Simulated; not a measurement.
AlSb (zinc blende, F-43m), PBE in a plane-wave PAW code, all energies at zero smearing, with the estimated change up to a 700 eV cutoff added, with one set of potentials and settings (totals compare only within such a set). Cell of 2 atoms (1 Sb, 1 Al): -7022.338 eV.

| element | reference phase | E (eV/atom) |
|---|---|---|
| Sb | R-3m, 2 atoms in the cell | -6484.4916 |
| Al | Fm-3m, 1 atoms in the cell | -537.5049 |

Formation energy per atom, worked out: (-7022.338 − 1×(-6484.4916) − 1×(-537.5049))/2 = -0.171 eV/atom (-16 kJ per mol of atoms), at 0 K, without zero-point energy or fitted corrections.

Measured, for comparison: ΔH_f (eV/atom) -0.26 [room temperature; 298 K; as given in Amanda Wang, Ryan Kingsbury, Matthew McDermott et al., Scientific Reports (2021), doi:10.1038/s41598-021-94550-5] against -0.17. The calculation is for a static lattice.

The cell was relaxed with PBE under the symmetry of its start; of distortions, only those at the zone centre were tested. The references are the lowest solids computed at this level, not always the standard phases. Spin–orbit coupling is left out wherever it is not named.

Potentials: the later of the program's two PAW sets.
